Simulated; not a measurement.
# SiC (quintet): correlated methods under varied settings

What do other methods and options give for SiC (quintet) at this geometry, and how long do they take?

Method: the settings change from run to run; program: unnamed code, Gaussian basis.

13 further runs of the same task are left out: 8 that didn't finish, 5 set aside as unsound or not needed. Runs told in other sessions of the task aren't counted.

## 1. The system

The geometry is a PBE0/def2-TZVPD stationary point (not a proven minimum) of the parent state, kept for this charge and spin.

2 atoms, charge 0, spin multiplicity 5.

Atoms are counted from 1 here; the program's logs count them from 0.

Bond lengths: Si1–C2 1.818 Å.

## 2. CASCI(8,7)/cc-pVDZ

File in.yaml:

```yaml
crystal:
  periodic: [false, false, false]
  atoms:
    - {symbol: Si, position_ang: [0.000000, 0.000000, 0.000000]}
    - {symbol: C, position_ang: [0.000000, 0.000000, 1.817700]}
basis:
  gaussian: {orbitals: cc-pVDZ}
magnetization: {spin_polarized: false, initial_magnetization: 4}
correlation: {active_space: {window: {electrons: 8, orbitals: 7}, fixed_orbitals: true}}
```

Started as:

```bash
> dft run in.yaml --threads 1 --pin off --events-out ev --progress --plain --max-ram 2393MiB
```

Output:

```text
Functional definition: HF
  name "HF"
  cite "Fock, Z. Phys. 61, 126 (1930) doi:10.1007/BF01340294"
  parent pbe
  exchange = exact_x
  correlation = 0
318 factors; integrals over basis functions are off by at most 8.7e-4 eV
mean field evaluation 1: about -8885.6331 eV, gradient 7.3e0 eV
mean field evaluation 2: about -8885.6361 eV, gradient 7.3e0 eV
mean field evaluation 4: about -8886.4809 eV, gradient 1.9e0 eV
mean field evaluation 8: about -8886.7327 eV, gradient 2.9e-1 eV
mean field evaluation 16: about -8880.1825 eV, gradient 2.2e1 eV
mean field evaluation 32: about -8886.7354 eV, gradient 1.3e-6 eV
mean field -8886.73539746 eV, -326.5815022110 hartree, gradient 1.5e-6 eV, S^2 6.000000; 6 other end points of the search recorded, 0 dependent functions left out
reference -8886.73539746 eV, -326.5815022110 hartree; 12, 8 occupied and 20, 24 virtual orbitals, 318 factors
state -8887.13529868 eV, -326.5961983097 hartree
Total energy: -8887.13529868 eV, -326.5961983097 hartree
```

Run time: 0.33 s. Hardware: 1 thread of Arm Neoverse V2, shared host.

From the report: 36 determinants; active occupations 2.00, 1.95, 1.02, 1.00, 1.00, 0.99, 0.05.

## 3. HF (ROHF)/aug-cc-pVDZ

File in.yaml:

```yaml
crystal:
  periodic: [false, false, false]
  atoms:
    - {symbol: Si, position_ang: [0.000000, 0.000000, 0.000000]}
    - {symbol: C, position_ang: [0.000000, 0.000000, 1.817700]}
basis:
  gaussian: {orbitals: aug-cc-pVDZ}
magnetization: {spin_polarized: false, initial_magnetization: 4}
hamiltonian: {xc: hf}
output: {orbitals: {seedname: orbitals}}
```

Same command.

Output:

```text
Functional definition: HF
  name "HF"
  cite "Fock, Z. Phys. 61, 126 (1930) doi:10.1007/BF01340294"
  parent pbe
  exchange = exact_x
  correlation = 0
520 factors; integrals over basis functions are off by at most 5.8e-4 eV
mean field evaluation 1: about -8885.4668 eV, gradient 7.9e0 eV
mean field evaluation 2: about -8885.4670 eV, gradient 7.9e0 eV
mean field evaluation 4: about -8886.5175 eV, gradient 2.1e0 eV
mean field evaluation 8: about -8886.7967 eV, gradient 3.3e-1 eV
mean field evaluation 16: about -8880.5584 eV, gradient 1.9e1 eV
mean field evaluation 32: about -8882.0090 eV, gradient 2.6e0 eV
mean field -8886.79954702 eV, -326.5838596639 hartree, gradient 9.8e-6 eV, S^2 6.000000; 0 other end points of the search recorded, 0 dependent functions left out
reference -8886.79954702 eV, -326.5838596639 hartree; 12, 8 occupied and 38, 42 virtual orbitals, 520 factors
Total energy: -8886.79954702 eV, -326.5838596639 hartree
```

Run time: 0.45 s. Hardware: 1 thread of Arm Neoverse V2, shared host.

## 4. BCCD(T) on ROHF/STO-3G

File in.yaml:

```yaml
crystal:
  periodic: [false, false, false]
  atoms:
    - {symbol: Si, position_ang: [0.000000, 0.000000, 0.000000]}
    - {symbol: C, position_ang: [0.000000, 0.000000, 1.817700]}
basis:
  gaussian: {orbitals: STO-3G}
magnetization: {spin_polarized: false, initial_magnetization: 4}
correlation: {method: bccd_t, electrons: outside_noble_gas}
```

Same command.

Output (excerpt; [...] marks lines left out):

```text
Functional definition: HF
  name "HF"
  cite "Fock, Z. Phys. 61, 126 (1930) doi:10.1007/BF01340294"
  parent pbe
[...]
157 factors; integrals over basis functions are off by at most 2.5e-5 eV
[...]
mean field -8782.48394517 eV, -322.7503320037 hartree, gradient 3.0e-6 eV, S^2 6.000000; 3 other end points of the search recorded, 0 dependent functions left out
6 core orbitals not correlated: weight in the atoms' cores, before any rotation towards them, 1.000 or more for the frozen orbitals, at most 0.000 for the correlated occupied ones
reference -8782.48394517 eV, -322.7503320037 hartree; 6, 2 occupied and 2, 6 virtual orbitals, 157 factors
second order -0.68381212 eV of doubles, -0.00264451 eV of singles
cycle   1  -0.93733889 eV  change   -2.5e-1 eV  update   5.9e-2
[...]
cycle  12  -1.20650899 eV  change   -2.6e-6 eV  update   2.2e-6
perturbative correction -0.03091117 eV, -0.0011359646 hartree
Total energy: -8783.72136534 eV, -322.7958063561 hartree
```

Run time: 0.42 s. Hardware: 1 thread of Arm Neoverse V2, shared host.

From the report: correlation -1.2374 eV; largest double amplitude 0.15.

## 5. BCCD on UHF/aug-cc-pVDZ

File in.yaml:

```yaml
crystal:
  periodic: [false, false, false]
  atoms:
    - {symbol: Si, position_ang: [0.000000, 0.000000, 0.000000]}
    - {symbol: C, position_ang: [0.000000, 0.000000, 1.817700]}
basis:
  gaussian: {orbitals: aug-cc-pVDZ}
magnetization: {spin_polarized: true, initial_magnetization: 4}
correlation: {method: bccd, electrons: valence}
output: {forces: true}
```

The command is unchanged.

Output (excerpt; [...] marks lines left out):

```text
Functional definition: HF
  name "HF"
  cite "Fock, Z. Phys. 61, 126 (1930) doi:10.1007/BF01340294"
  parent pbe
[...]
520 factors; integrals over basis functions are off by at most 5.8e-4 eV
[...]
mean field -8886.93533633 eV, -326.5888498291 hartree, gradient 2.4e-6 eV, S^2 6.019775; 6 other end points of the search recorded, 0 dependent functions left out
determinant -8886.93533633 eV, -326.5888498291 hartree, with singles and doubles -8891.13019506 eV, -326.7430080439 hartree
determinant -8884.13182933 eV, -326.4858228471 hartree, with singles and doubles -8888.35711021 eV, -326.6410990555 hartree
determinant -8883.76519062 eV, -326.4723491231 hartree, with singles and doubles -8888.40975023 eV, -326.6430335406 hartree
6 core orbitals not correlated: weight in the atoms' cores, before any rotation towards them, 1.000 or more for the frozen orbitals, at most 0.000 for the correlated occupied ones
reference -8886.93533633 eV, -326.5888498291 hartree; 6, 2 occupied and 38, 42 virtual orbitals, 520 factors
second order -3.23526062 eV of doubles, -0.00000000 eV of singles
cycle   1  -4.21721166 eV  change   -1.7e-1 eV  update   2.9e-2
[...]
cycle  15  -4.22466969 eV  change   -6.1e-8 eV  update   1.2e-7
[...]
Total energy: -8891.16000602 eV, -326.7441035765 hartree
Atom 0 at     0.000000     0.000000     0.000000 Å, force     0.000000     0.000000    -3.059629 eV/Å
Atom 1 at     0.000000     0.000000     1.817700 Å, force    -0.000000    -0.000000     3.059629 eV/Å
Dipole moment:    -0.000000     0.000000    -0.077790 e Å
```

Run time: 6 s. Hardware: 1 thread of Arm Neoverse V2, shared host.

From the report: ⟨S²⟩ of the determinant 6.020 (pure quintet: 6.00); correlation -4.2247 eV; largest double amplitude 0.07.

## 6. CCSDT on UHF/aug-cc-pVDZ

in.yaml, as its differences from that of step 5:

```diff
@@ -8,3 +8,3 @@
 magnetization: {spin_polarized: true, initial_magnetization: 4}
-correlation: {method: bccd, electrons: valence}
-output: {forces: true}
+correlation: {method: ccsdt, electrons: valence}
+scf: {lower_state_search: off}
```

The command is unchanged.

Output (excerpt; [...] marks lines left out):

```text
Functional definition: HF
  name "HF"
  cite "Fock, Z. Phys. 61, 126 (1930) doi:10.1007/BF01340294"
  parent pbe
[...]
832 factors; integrals over basis functions are off by at most 1.7e-7 eV
[...]
mean field -8886.93535122 eV, -326.5888503762 hartree, gradient 2.6e-6 eV, S^2 6.019775; 0 other end points of the search recorded, 0 dependent functions left out
6 core orbitals not correlated: weight in the atoms' cores, before any rotation towards them, 1.000 or more for the frozen orbitals, at most 0.000 for the correlated occupied ones
reference -8886.93535122 eV, -326.5888503762 hartree; 6, 2 occupied and 38, 42 virtual orbitals, 832 factors
second order -3.23526137 eV of doubles, -0.00000000 eV of singles
cycle   1  -3.83826185 eV  change   -6.0e-1 eV  update   8.7e-2
[...]
cycle  19  -4.44852298 eV  change   -7.7e-7 eV  update   3.8e-7
Total energy: -8891.38387420 eV, -326.7523305805 hartree
Checks for a lower state left out: stability, starts, cluster_reference, orbital_swaps, neighbouring_geometries, increment
```

It took 11 s on 1 thread of Arm Neoverse V2, shared host.

From the report: ⟨S²⟩ of the determinant 6.020 (pure quintet: 6.00); correlation -4.4485 eV; T1 0.057; largest double amplitude 0.08.

(Continued in part 2 of 2.)
